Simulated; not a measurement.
# Al₂H₂ (singlet): wave-function methods side by side at distance Al1–H3 = 3.065 Å, 6-31G, part 2 of 2

Gaussian basis; 6-31G, core rule «outside noble gas», up to 10 orbitals frozen. Earlier steps stand in the parts before.

## 12. CASSCF and MRCISD+Q, 8 electrons in 10 orbitals

Contents of in.yaml:

```yaml
crystal:
  periodic: [false, false, false]
  atoms:
    - {symbol: Al, position_ang: [0.000000, -0.174276, 1.292793]}
    - {symbol: Al, position_ang: [0.000000, 0.132732, -1.323985]}
    - {symbol: H, position_ang: [0.000000, 2.276749, 3.133093]}
    - {symbol: H, position_ang: [0.000000, -1.164670, -2.298112]}
basis:
  gaussian: {orbitals: 6-31G}
correlation: {method: fic_mrcisd_q, electrons: outside_noble_gas, active_space: {window: {electrons: 8, orbitals: 10}, shells: [{species: Al, l: s, shell: 3}, {species: Al, l: p, shell: 3}, {species: H, l: s, shell: 1}]}}
```

Run with:

```bash
$ dft run in.yaml --threads 1 --pin off --events-out ev --progress --plain --max-ram 2393MiB
```

Standard output, shortened:

```text
Functional definition: HF
  name "HF"
  cite "Fock, Z. Phys. 61, 126 (1930) doi:10.1007/BF01340294"
  parent pbe
[...]
605 factors; integrals over basis functions are off by at most 1.9e-7 eV
[...]
mean field -13190.74244961 eV, -484.7508440169 hartree, gradient 4.7e-6 eV, S^2 0.000000; 7 other end points of the search recorded, 0 dependent functions left out; unrestricted orbitals would lower it
reference -13190.74244961 eV, -484.7508440169 hartree; 14, 14 occupied and 16, 16 virtual orbitals, 605 factors
state -13194.03539641 eV, -484.8718575796 hartree
contracted CI cycle   1: correlation 0.00000000 eV, 0.0000000000 hartree, residual 3.85e0 eV
contracted CI cycle   2: correlation -0.48110195 eV, -0.0176801706 hartree, residual 1.05e0 eV
contracted CI cycle   3: correlation -0.50888130 eV, -0.0187010428 hartree, residual 3.00e-1 eV
contracted CI cycle   4: correlation -0.51080346 eV, -0.0187716809 hartree, residual 8.25e-2 eV
contracted CI cycle   5: correlation -0.51096607 eV, -0.0187776567 hartree, residual 2.18e-2 eV
contracted CI cycle   6: correlation -0.51097779 eV, -0.0187780874 hartree, residual 6.35e-3 eV
contracted CI cycle   7: correlation -0.51097871 eV, -0.0187781213 hartree, residual 1.82e-3 eV
contracted CI cycle   8: correlation -0.51097878 eV, -0.0187781238 hartree, residual 4.91e-4 eV
state -13194.03539641 eV, -484.8718575796 hartree; corrected -13194.55721033 eV, -484.8910338877 hartree
Total energy: -13194.55721033 eV, -484.8910338877 hartree
Checks for a lower state left out: starts, orbital_swaps
```

Wall time 8 s (1 thread of Arm Neoverse V1, shared host); peak memory 0.51 GiB.

From the report: 22,148 determinants; active occupations 1.97, 1.95, 1.85, 1.63, 0.37, 0.11, 0.05, 0.03, 0.03, 0.02.

## 13. CASSCF and NEVPT2, 8 electrons in 10 orbitals

Contents of in.yaml:

```yaml
crystal:
  periodic: [false, false, false]
  atoms:
    - {symbol: Al, position_ang: [0.000000, -0.174276, 1.292793]}
    - {symbol: Al, position_ang: [0.000000, 0.132732, -1.323985]}
    - {symbol: H, position_ang: [0.000000, 2.276749, 3.133093]}
    - {symbol: H, position_ang: [0.000000, -1.164670, -2.298112]}
basis:
  gaussian: {orbitals: 6-31G}
correlation: {method: sc_nevpt2, electrons: outside_noble_gas, active_space: {window: {electrons: 8, orbitals: 10}, shells: [{species: Al, l: s, shell: 3}, {species: Al, l: p, shell: 3}, {species: H, l: s, shell: 1}]}}
```

Launched as before.

Standard output, shortened:

```text
Functional definition: HF
  name "HF"
  cite "Fock, Z. Phys. 61, 126 (1930) doi:10.1007/BF01340294"
  parent pbe
[...]
605 factors; integrals over basis functions are off by at most 1.9e-7 eV
[...]
mean field -13190.74244961 eV, -484.7508440169 hartree, gradient 4.7e-6 eV, S^2 0.000000; 7 other end points of the search recorded, 0 dependent functions left out; unrestricted orbitals would lower it
reference -13190.74244961 eV, -484.7508440169 hartree; 14, 14 occupied and 16, 16 virtual orbitals, 605 factors
state -13194.03539641 eV, -484.8718575796 hartree
state -13194.03539641 eV, -484.8718575796 hartree; corrected -13194.39747268 eV, -484.8851636370 hartree
Total energy: -13194.39747268 eV, -484.8851636370 hartree
Checks for a lower state left out: starts, orbital_swaps
```

It took 4.9 s on 1 thread of Arm Neoverse V1, shared host.

From the report: 22,148 determinants; active occupations 1.97, 1.95, 1.85, 1.63, 0.37, 0.11, 0.05, 0.03, 0.03, 0.02.

## 14. Full CI

in.yaml, as its differences from that of step 13:

```diff
@@ -9,2 +9,2 @@
   gaussian: {orbitals: 6-31G}
-correlation: {method: sc_nevpt2, electrons: outside_noble_gas, active_space: {window: {electrons: 8, orbitals: 10}, shells: [{species: Al, l: s, shell: 3}, {species: Al, l: p, shell: 3}, {species: H, l: s, shell: 1}]}}
+correlation: {method: fci, electrons: outside_noble_gas}
```

Launched as before.

Standard output, shortened:

```text
Functional definition: HF
  name "HF"
  cite "Fock, Z. Phys. 61, 126 (1930) doi:10.1007/BF01340294"
  parent pbe
[...]
605 factors; integrals over basis functions are off by at most 1.9e-7 eV
[...]
mean field -13190.74244961 eV, -484.7508440169 hartree, gradient 4.7e-6 eV, S^2 0.000000; 7 other end points of the search recorded, 0 dependent functions left out; unrestricted orbitals would lower it
unrestricted determinant -13191.85078614 eV, -484.7915746331 hartree, S^2 1.6648
10 core orbitals not correlated: weight in the atoms' cores, before any rotation towards them, 1.000 or more for the frozen orbitals, at most 0.000 for the correlated occupied ones
reference -13190.74244961 eV, -484.7508440169 hartree; 4, 4 occupied and 16, 16 virtual orbitals, 605 factors
state -13194.56542339 eV, -484.8913357120 hartree
Total energy: -13194.56542339 eV, -484.8913357120 hartree
```

Wall time 96 s (1 thread of Arm Neoverse V1, shared host); peak memory 1.1 GiB.

From the report: 11,765,097 determinants, symmetry A'.

## 15. Natural occupations

Natural occupations of the FCI state about the gap (report; correlated orbitals 1 to 10): 1.962, 1.940, 1.835, 1.621, 0.373, 0.111, 0.046, 0.033, 0.027, 0.023. The count of effectively unpaired electrons, Σ n²(2 − n)², is 0.92; a single determinant of this spin has 0.

## 16. Misses and costs

The yardstick is full CI for this spin, exact in this basis with these frozen cores. Rows without a time come out of other runs: HF, MP2 and CCSD of CCSD(T), CCSDT of CCSDT(Q), CASSCF and MRCISD of the multireference runs.

| method | energy from the lowest RHF (kcal/mol) | from FCI (kcal/mol) | time |
| --- | --- | --- | --- |
| RHF | 0.00 | +88.16 |  |
| UHF | -30.72 | +57.44 |  |
| RMP2 | -51.58 | +36.58 |  |
| UMP2 | -60.21 | +27.95 |  |
| CISD | -73.06 | +15.10 | 0.66 s |
| RCCSD | -83.42 | +4.74 |  |
| UCCSD | -82.60 | +5.56 |  |
| RCCSD(T) | -87.00 | +1.16 | 1.8 s |
| UCCSD(T) | -84.76 | +3.40 | 5.5 s |
| BCCD(T) | -86.81 | +1.35 | 1.7 s |
| RCCSDT | -87.84 | +0.32 |  |
| UCCSDT | -87.44 | +0.72 |  |
| RCCSDT(Q) | -88.14 | +0.02 | 2.6 s |
| UCCSDT(Q) | -87.97 | +0.19 | 10 s |
| RCCSDTQ | -88.15 | +0.01 | 13 s |
| CASSCF pair | -32.09 | +56.07 |  |
| NEVPT2 pair | -68.00 | +20.16 | 1.1 s |
| CASSCF valence | -75.94 | +12.22 |  |
| NEVPT2 valence | -84.29 | +3.87 | 4.9 s |
| MRCISD valence | -87.72 | +0.44 |  |
| MRCISD+Q valence | -87.97 | +0.19 | 8 s |
| FCI | -88.16 | 0 | 96 s |

Among the levels timed on like hardware and quicker than the yardstick, those that no quicker one beats, quickest first: CISD (0.66 s, +15.10 kcal/mol); BCCD(T) (1.7 s, +1.35 kcal/mol); RCCSD(T) (1.8 s, +1.16 kcal/mol); RCCSDT(Q) (2.6 s, +0.02 kcal/mol); RCCSDTQ (13 s, +0.01 kcal/mol).

Not comparable, so not listed: CASSCF and MRCISD+Q, 2 electrons in 2 orbitals (they don't share determinant, frozen orbitals or solution with the rows shown, or repeat one).

The program flags UCCSD(T) as in doubt (see the logs), so those rows may rest on another solution; read them beside their warnings.

## 17. Outcome

What follows sums up all 2 parts.

```
                         quantity                                                                            value
         FCI below the RHF energy                                                                       -3.8230 eV
                    RMP2 from FCI                                                                  +36.58 kcal/mol
                    UMP2 from FCI                                                                  +27.95 kcal/mol
                   RCCSD from FCI                                                                   +4.74 kcal/mol
                RCCSD(T) from FCI                                                                   +1.16 kcal/mol
                UCCSD(T) from FCI                                                                   +3.40 kcal/mol
               RCCSDT(Q) from FCI                                                                   +0.02 kcal/mol
               UCCSDT(Q) from FCI                                                                   +0.19 kcal/mol
             NEVPT2 pair from FCI                                                                  +20.16 kcal/mol
          NEVPT2 valence from FCI                                                                   +3.87 kcal/mol
        MRCISD+Q valence from FCI                                                                   +0.19 kcal/mol
levels within 1 kcal/mol (43 meV)  RCCSDT, UCCSDT, RCCSDT(Q), UCCSDT(Q), RCCSDTQ, MRCISD valence, MRCISD+Q valence
                    T1 diagnostic                                                                            0.065
   effectively unpaired electrons                                                                             0.92
```

RCCSD(T) lands +1.16 kcal/mol from the yardstick (1.3 % of the correlation energy). CCSD(T) misses by +1.16 kcal/mol on the restricted determinant and by +3.40 kcal/mol on the unrestricted one; the two need not hold the same state or core. The occupations show strong static correlation (0.9 unpaired electrons where one determinant has 0). Coupled cluster on one determinant still stays close here. Of the multireference levels listed MRCISD+Q valence comes nearest in total energy (+0.19 kcal/mol), which doesn't show that its space is the better one. These misses are within one basis, not against nature.

RCCSDTQ reaches 0.01 kcal/mol from the reference in 13 s, where FCI took 96 s; the quickest level in the cost chart, CISD, takes 0.66 s and misses by 15.10 kcal/mol.
